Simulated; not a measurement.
**AlBH₂ (triplet): one geometry, many settings at angle Al2–B1–H3 = 124.6°**

What do other methods and options give for AlBH₂ (triplet) at this geometry, and how long do they take?

Program: an electronic-structure code, Gaussian basis. Level of theory: the settings change from run to run. These are calculated values, not measurements.

11 further runs of the same task are left out: 6 that didn't finish, 5 set aside as unsound or not needed.

**1. The system**

The geometry derives from a PBE0/def2-TZVP stationary point (not a proven minimum). One angle is set to the value named; bond lengths are kept.

4 atoms, charge 0, spin multiplicity 3.

Atoms are counted from 1 here; the program's logs count them from 0.

Bond lengths: B1–Al2 1.909 Å, B1–H3 1.183 Å, Al2–H4 1.571 Å. Angles: Al2–B1–H3 124.6°, B1–Al2–H4 180.0°.

**2. HF/cc-pVDZ**

Input file in.yaml:

```yaml
crystal:
  periodic: [false, false, false]
  atoms:
    - {symbol: B, position_ang: [-0.656274, 0.000000, 1.196974]}
    - {symbol: Al, position_ang: [0.231022, 0.000000, -0.493077]}
    - {symbol: H, position_ang: [-0.106325, 0.000000, 2.244472]}
    - {symbol: H, position_ang: [0.961186, 0.000000, -1.883834]}
basis:
  gaussian: {orbitals: cc-pVDZ}
magnetization: {spin_polarized: false, initial_magnetization: 2}
hamiltonian: {xc: hf}
output: {orbitals: {seedname: orbitals}}
```

Started as:

```
> dft run in.yaml --threads 1 --pin off --events-out ev --progress --plain --max-ram 2393MiB
```

Log:

```text
Functional definition: HF
  name "HF"
  cite "Fock, Z. Phys. 61, 126 (1930) doi:10.1007/BF01340294"
  parent pbe
  exchange = exact_x
  correlation = 0
401 factors; integrals over basis functions are off by at most 8.8e-4 eV
mean field evaluation 1: about -7281.6285 eV, gradient 1.1e1 eV
mean field evaluation 2: about -7281.6735 eV, gradient 1.1e1 eV
mean field evaluation 4: about -7282.6555 eV, gradient 2.2e0 eV
mean field evaluation 8: about -7282.7031 eV, gradient 3.1e-1 eV
mean field evaluation 16: about -7282.7099 eV, gradient 5.6e-5 eV
mean field -7282.70989799 eV, -267.6346523532 hartree, gradient 5.6e-5 eV, S^2 2.000000; 0 other end points of the search recorded, 0 dependent functions left out
reference -7282.70989799 eV, -267.6346523532 hartree; 11, 9 occupied and 31, 33 virtual orbitals, 401 factors
Total energy: -7282.70989799 eV, -267.6346523532 hartree
```

It took 0.24 s on 1 thread of Intel Xeon Platinum 8488C, shared host.

**3. HF/cc-pVDZ**

in.yaml: that of step 2 with these lines changed.

```diff
@@ -11,2 +11,2 @@
 hamiltonian: {xc: hf}
-output: {orbitals: {seedname: orbitals}}
+output: {forces: true, orbitals: {seedname: orbitals}}
```

Same command.

Log:

```text
Functional definition: HF
  name "HF"
  cite "Fock, Z. Phys. 61, 126 (1930) doi:10.1007/BF01340294"
  parent pbe
  exchange = exact_x
  correlation = 0
401 factors; integrals over basis functions are off by at most 8.8e-4 eV
mean field evaluation 1: about -7281.6285 eV, gradient 1.1e1 eV
mean field evaluation 2: about -7281.6735 eV, gradient 1.1e1 eV
mean field evaluation 4: about -7282.6555 eV, gradient 2.2e0 eV
mean field evaluation 8: about -7282.7031 eV, gradient 3.1e-1 eV
mean field evaluation 16: about -7282.7099 eV, gradient 5.6e-5 eV
mean field -7282.70989799 eV, -267.6346523532 hartree, gradient 5.6e-5 eV, S^2 2.000000; 0 other end points of the search recorded, 0 dependent functions left out
the calculation of the forces begins
reference -7282.70989799 eV, -267.6346523532 hartree; 11, 9 occupied and 31, 33 virtual orbitals, 401 factors
Total energy: -7282.70989799 eV, -267.6346523532 hartree
Atom 0 at    -0.656274     0.000000     1.196974 Å, force    -0.006131    -0.000000     0.564288 eV/Å
Atom 1 at     0.231022     0.000000    -0.493077 Å, force     0.421694     0.000000    -1.040780 eV/Å
Atom 2 at    -0.106325     0.000000     2.244472 Å, force    -0.334178     0.000000     0.617541 eV/Å
Atom 3 at     0.961186     0.000000    -1.883834 Å, force    -0.081385    -0.000000    -0.141049 eV/Å
Dipole moment:     0.252349    -0.000000    -0.462608 e Å
```

Run time: 0.3 s. Hardware: 1 thread of Intel Xeon Platinum 8488C, shared host.

**4. BCCD(T) on ROHF/cc-pVDZ**

in.yaml: that of step 3 with these lines changed.

```diff
@@ -10,3 +10,2 @@
 magnetization: {spin_polarized: false, initial_magnetization: 2}
-hamiltonian: {xc: hf}
-output: {forces: true, orbitals: {seedname: orbitals}}
+correlation: {method: bccd_t, electrons: valence}
```

Same command.

Log:

```text
Functional definition: HF
  name "HF"
  cite "Fock, Z. Phys. 61, 126 (1930) doi:10.1007/BF01340294"
  parent pbe
  exchange = exact_x
  correlation = 0
401 factors; integrals over basis functions are off by at most 8.8e-4 eV
mean field evaluation 1: about -7281.6285 eV, gradient 1.1e1 eV
mean field evaluation 2: about -7281.6735 eV, gradient 1.1e1 eV
mean field evaluation 4: about -7282.6555 eV, gradient 2.2e0 eV
mean field evaluation 8: about -7282.7031 eV, gradient 3.1e-1 eV
mean field evaluation 16: about -7282.7099 eV, gradient 1.6e-6 eV
mean field evaluation 32: about -7280.6040 eV, gradient 6.9e-1 eV
mean field evaluation 64: about -7279.4999 eV, gradient 4.2e-4 eV
mean field -7282.70989799 eV, -267.6346523532 hartree, gradient 1.6e-6 eV, S^2 2.000000; 2 other end points of the search recorded, 0 dependent functions left out
mean field evaluation 96: about -7282.8441 eV, gradient 6.9e-3 eV
determinant -7282.70989799 eV, -267.6346523532 hartree, with singles and doubles -7286.85326507 eV, -267.7869182847 hartree
determinant -7280.61137364 eV, -267.5575330055 hartree, with singles and doubles -7284.49045377 eV, -267.7000865711 hartree
determinant -7279.49992097 eV, -267.5166878735 hartree, with singles and doubles -7283.72257615 eV, -267.6718675891 hartree
6 core orbitals not correlated: weight in the atoms' cores, before any rotation towards them, 1.000 or more for the frozen orbitals, at most 0.000 for the correlated occupied ones
reference -7282.70989799 eV, -267.6346523532 hartree; 5, 3 occupied and 31, 33 virtual orbitals, 401 factors
second order -3.24941741 eV of doubles, -0.06648934 eV of singles
cycle   1  -4.14240435 eV  change    9.6e-4 eV  update   7.9e-3
cycle   2  -4.14080036 eV  change    1.6e-3 eV  update   3.2e-3
cycle   3  -4.13934451 eV  change    1.5e-3 eV  update   2.2e-3
cycle   4  -4.13928592 eV  change    5.9e-5 eV  update   1.1e-3
cycle   5  -4.13945692 eV  change   -1.7e-4 eV  update   5.1e-4
cycle   6  -4.13944385 eV  change    1.3e-5 eV  update   1.7e-4
cycle   7  -4.13949055 eV  change   -4.7e-5 eV  update   6.0e-5
cycle   8  -4.13951093 eV  change   -2.0e-5 eV  update   2.4e-5
cycle   9  -4.13951148 eV  change   -5.5e-7 eV  update   1.0e-5
cycle  10  -4.13951108 eV  change    4.0e-7 eV  update   4.5e-6
perturbative correction -0.13486009 eV, -0.0049560168 hartree
Total energy: -7286.98426916 eV, -267.7917325964 hartree
```

Run time: 1.4 s. Hardware: 1 thread of Intel Xeon Platinum 8488C, shared host.

From the report: correlation -4.2744 eV; largest double amplitude 0.06.

**5. BCCD(T) on UHF/6-31++G****

in.yaml: that of step 4 with these lines changed.

```diff
@@ -8,4 +8,5 @@
 basis:
-  gaussian: {orbitals: cc-pVDZ}
-magnetization: {spin_polarized: false, initial_magnetization: 2}
+  gaussian: {orbitals: "6-31++G**"}
+magnetization: {spin_polarized: true, initial_magnetization: 2}
 correlation: {method: bccd_t, electrons: valence}
+scf: {lower_state_search: off}
```

The command is unchanged.

Log:

```text
Functional definition: HF
  name "HF"
  cite "Fock, Z. Phys. 61, 126 (1930) doi:10.1007/BF01340294"
  parent pbe
  exchange = exact_x
  correlation = 0
these checks for a lower state are left out or cut short: stability, starts, cluster_reference, orbital_swaps, neighbouring_geometries, increment
460 factors; integrals over basis functions are off by at most 1.0e-3 eV
mean field evaluation 1: about -7280.9162 eV, gradient 1.1e1 eV
mean field evaluation 2: about -7280.9497 eV, gradient 1.1e1 eV
mean field evaluation 4: about -7282.3882 eV, gradient 1.7e0 eV
mean field evaluation 8: about -7282.4474 eV, gradient 2.4e-1 eV
mean field evaluation 16: about -7282.4518 eV, gradient 2.8e-6 eV
mean field -7282.45182530 eV, -267.6251683568 hartree, gradient 2.8e-6 eV, S^2 2.024824; 0 other end points of the search recorded, 0 dependent functions left out
6 core orbitals not correlated: weight in the atoms' cores, before any rotation towards them, 1.000 or more for the frozen orbitals, at most 0.000 for the correlated occupied ones
reference -7282.45182530 eV, -267.6251683568 hartree; 5, 3 occupied and 43, 45 virtual orbitals, 460 factors
second order -3.13108321 eV of doubles, -0.00000000 eV of singles
cycle   1  -3.65939254 eV  change   -5.3e-1 eV  update   6.5e-2
cycle   2  -3.86942710 eV  change   -2.1e-1 eV  update   2.9e-2
cycle   3  -3.88008106 eV  change   -1.1e-2 eV  update   1.1e-2
cycle   4  -3.87757483 eV  change    2.5e-3 eV  update   5.8e-3
cycle   5  -3.87713242 eV  change    4.4e-4 eV  update   3.2e-3
cycle   6  -3.87708806 eV  change    4.4e-5 eV  update   1.5e-3
cycle   7  -3.87727654 eV  change   -1.9e-4 eV  update   6.3e-4
cycle   8  -3.87725402 eV  change    2.3e-5 eV  update   2.4e-4
cycle   9  -3.87717800 eV  change    7.6e-5 eV  update   1.0e-4
cycle  10  -3.87716383 eV  change    1.4e-5 eV  update   4.6e-5
cycle  11  -3.87717234 eV  change   -8.5e-6 eV  update   2.1e-5
cycle  12  -3.87717408 eV  change   -1.7e-6 eV  update   9.2e-6
perturbative correction -0.14156009 eV, -0.0052022373 hartree
Total energy: -7286.47055947 eV, -267.7728541134 hartree
Checks for a lower state left out: stability, starts, cluster_reference, orbital_swaps, neighbouring_geometries, increment
```

It took 1.3 s on 1 thread of Intel Xeon Platinum 8488C, shared host.

From the report: ⟨S²⟩ of the determinant 2.025 (pure triplet: 2.00); correlation -4.0187 eV; largest double amplitude 0.04.

**6. CCSD(T) on UHF/cc-pVDZ**

in.yaml: that of step 5 with these lines changed.

```diff
@@ -8,5 +8,6 @@
 basis:
-  gaussian: {orbitals: "6-31++G**"}
+  gaussian: {orbitals: cc-pVDZ}
 magnetization: {spin_polarized: true, initial_magnetization: 2}
-correlation: {method: bccd_t, electrons: valence}
-scf: {lower_state_search: off}
+correlation: {method: ccsd_t, electrons: outside_noble_gas, diis_vectors: 12}
+scf: {lower_state_search: full}
+output: {forces: true}
```

Same command.

Log:

```text
Functional definition: HF
  name "HF"
  cite "Fock, Z. Phys. 61, 126 (1930) doi:10.1007/BF01340294"
  parent pbe
  exchange = exact_x
  correlation = 0
401 factors; integrals over basis functions are off by at most 8.8e-4 eV
mean field evaluation 1: about -7281.5802 eV, gradient 9.3e0 eV
mean field evaluation 2: about -7281.6310 eV, gradient 9.3e0 eV
mean field evaluation 4: about -7282.7956 eV, gradient 1.4e0 eV
mean field evaluation 8: about -7282.8424 eV, gradient 1.3e-1 eV
mean field evaluation 16: about -7281.5803 eV, gradient 9.3e0 eV
mean field evaluation 32: about -7279.4846 eV, gradient 1.1e0 eV
mean field evaluation 64: about -7280.7380 eV, gradient 6.7e-2 eV
mean field evaluation 96: about -7282.8387 eV, gradient 3.0e-1 eV
mean field evaluation 128: about -7280.7313 eV, gradient 3.4e-1 eV
mean field evaluation 160: about -7279.7493 eV, gradient 9.9e-3 eV
mean field evaluation 192: about -7279.0079 eV, gradient 4.4e0 eV
mean field -7282.84412293 eV, -267.6395850288 hartree, gradient 3.1e-6 eV, S^2 2.024693; 6 other end points of the search recorded, 0 dependent functions left out
determinant -7282.84412293 eV, -267.6395850288 hartree, with singles and doubles -7286.85730377 eV, -267.7870667044 hartree
determinant -7280.73827175 eV, -267.5621964252 hartree, with singles and doubles -7284.49360043 eV, -267.7002022086 hartree
determinant -7279.74933372 eV, -267.5258536229 hartree, with singles and doubles -7283.70758237 eV, -267.6713165777 hartree
6 core orbitals not correlated: weight in the atoms' cores, before any rotation towards them, 1.000 or more for the frozen orbitals, at most 0.000 for the correlated occupied ones
reference -7282.84412293 eV, -267.6395850288 hartree; 5, 3 occupied and 31, 33 virtual orbitals, 401 factors
second order -3.17411630 eV of doubles, -0.00000000 eV of singles
cycle   1  -4.01340202 eV  change   -2.2e-4 eV  update   1.2e-3
cycle   2  -4.01363090 eV  change   -2.3e-4 eV  update   8.8e-4
cycle   3  -4.01369659 eV  change   -6.6e-5 eV  update   4.5e-4
cycle   4  -4.01364198 eV  change    5.5e-5 eV  update   1.7e-4
cycle   5  -4.01379120 eV  change   -1.5e-4 eV  update   4.5e-5
cycle   6  -4.01386414 eV  change   -7.3e-5 eV  update   1.8e-5
cycle   7  -4.01386879 eV  change   -4.7e-6 eV  update   7.2e-6
cycle   8  -4.01386249 eV  change    6.3e-6 eV  update   3.5e-6
cycle   9  -4.01386070 eV  change    1.8e-6 eV  update   1.4e-6
cycle  10  -4.01386106 eV  change   -3.6e-7 eV  update   6.3e-7
perturbative correction -0.12657963 eV, -0.0046517155 hartree
the calculation of the forces begins
Total energy: -7286.98456362 eV, -267.7917434175 hartree
Atom 0 at    -0.656274     0.000000     1.196974 Å, force    -0.204662     0.000000     0.421881 eV/Å
Atom 1 at     0.231022     0.000000    -0.493077 Å, force     0.467212     0.000000    -1.085512 eV/Å
Atom 2 at    -0.106325     0.000000     2.244472 Å, force    -0.218605     0.000000     0.930614 eV/Å
Atom 3 at     0.961186     0.000000    -1.883834 Å, force    -0.043944    -0.000000    -0.266984 eV/Å
Dipole moment:     0.193716    -0.000000    -0.373412 e Å
```

Run time: 2.4 s. Hardware: 1 thread of Intel Xeon Platinum 8488C, shared host.

From the report: ⟨S²⟩ of the determinant 2.025 (pure triplet: 2.00); correlation -4.1404 eV; T1 0.023; largest double amplitude 0.06.

**7. CCSDT on UHF/cc-pVDZ**

in.yaml: that of step 6 with these lines changed.

```diff
@@ -10,4 +10,3 @@
 magnetization: {spin_polarized: true, initial_magnetization: 2}
-correlation: {method: ccsd_t, electrons: outside_noble_gas, diis_vectors: 12}
-scf: {lower_state_search: full}
-output: {forces: true}
+correlation: {method: ccsdt, electrons: outside_noble_gas}
+scf: {omitted_lower_state_checks: [cluster_reference]}
```

Same command.

Log:

```text
Functional definition: HF
  name "HF"
  cite "Fock, Z. Phys. 61, 126 (1930) doi:10.1007/BF01340294"
  parent pbe
  exchange = exact_x
  correlation = 0
these checks for a lower state are left out or cut short: cluster_reference
763 factors; integrals over basis functions are off by at most 1.9e-7 eV
mean field evaluation 1: about -7281.5894 eV, gradient 9.3e0 eV
mean field evaluation 2: about -7281.6312 eV, gradient 9.3e0 eV
mean field evaluation 4: about -7282.7958 eV, gradient 1.4e0 eV
mean field evaluation 8: about -7282.8425 eV, gradient 1.3e-1 eV
mean field evaluation 16: about -7282.8442 eV, gradient 2.7e-6 eV
mean field -7282.84415417 eV, -267.6395861765 hartree, gradient 2.7e-6 eV, S^2 2.024693; 0 other end points of the search recorded, 0 dependent functions left out
6 core orbitals not correlated: weight in the atoms' cores, before any rotation towards them, 1.000 or more for the frozen orbitals, at most 0.000 for the correlated occupied ones
reference -7282.84415417 eV, -267.6395861765 hartree; 5, 3 occupied and 31, 33 virtual orbitals, 763 factors
second order -3.17413656 eV of doubles, -0.00000000 eV of singles
cycle   1  -3.75826774 eV  change   -5.8e-1 eV  update   7.4e-2
cycle   2  -4.11225103 eV  change   -3.5e-1 eV  update   3.6e-2
cycle   3  -4.16609968 eV  change   -5.4e-2 eV  update   1.8e-2
cycle   4  -4.17229533 eV  change   -6.2e-3 eV  update   9.1e-3
cycle   5  -4.17596959 eV  change   -3.7e-3 eV  update   4.4e-3
cycle   6  -4.17617301 eV  change   -2.0e-4 eV  update   2.6e-3
cycle   7  -4.17586745 eV  change    3.1e-4 eV  update   1.3e-3
cycle   8  -4.17692923 eV  change   -1.1e-3 eV  update   6.1e-4
cycle   9  -4.17685115 eV  change    7.8e-5 eV  update   2.5e-4
cycle  10  -4.17655992 eV  change    2.9e-4 eV  update   1.2e-4
cycle  11  -4.17655662 eV  change    3.3e-6 eV  update   6.5e-5
cycle  12  -4.17661840 eV  change   -6.2e-5 eV  update   3.6e-5
cycle  13  -4.17667064 eV  change   -5.2e-5 eV  update   1.8e-5
cycle  14  -4.17667897 eV  change   -8.3e-6 eV  update   8.5e-6
cycle  15  -4.17666953 eV  change    9.4e-6 eV  update   4.3e-6
cycle  16  -4.17666726 eV  change    2.3e-6 eV  update   2.0e-6
cycle  17  -4.17666720 eV  change    5.5e-8 eV  update   1.1e-6
cycle  18  -4.17666769 eV  change   -4.8e-7 eV  update   5.8e-7
cycle  19  -4.17666838 eV  change   -6.9e-7 eV  update   3.0e-7
Total energy: -7287.02082255 eV, -267.7930759085 hartree
Checks for a lower state left out: cluster_reference
```

Wall time 3.7 s (1 thread of Intel Xeon Platinum 8488C, shared host).

From the report: ⟨S²⟩ of the determinant 2.025 (pure triplet: 2.00); correlation -4.1767 eV; T1 0.025; largest double amplitude 0.07.

**8. All runs side by side**

Where basis and cores are those of an earlier UCCSDT(Q)/cc-pVDZ run (-7287.0288 eV), and the state is the same kind, the miss against it is given.

```
                   level         correlated  functions  energy (eV)  from UCCSDT(Q) (meV)    time
              HF/cc-pVDZ                            42   -7282.7099                4318.9  0.24 s
              HF/cc-pVDZ                            42   -7282.7099                4318.9   0.3 s
 BCCD(T) on ROHF/cc-pVDZ            valence         42   -7286.9843                  44.5   1.4 s
BCCD(T) on UHF/6-31++G**            valence         54   -7286.4706                         1.3 s
  CCSD(T) on UHF/cc-pVDZ  outside noble gas         42   -7286.9846                  44.2   2.4 s
    CCSDT on UHF/cc-pVDZ  outside noble gas         42   -7287.0208                   8.0   3.7 s
```

**9. Outcome**

```
quantity                        value
    runs                            6
quickest           HF/cc-pVDZ, 0.24 s
 slowest  CCSDT on UHF/cc-pVDZ, 3.7 s
```

In words: Total energies in different bases, with other cores or another treatment of relativity can't be set against each other. CCSDT on UHF/cc-pVDZ took 16 times as long as HF/cc-pVDZ; the jobs differ in more than the method. Among the correlated runs with a miss given, it spans +8 to +45 meV. Hartree-Fock, CASSCF and CASCI lack dynamic correlation by design.
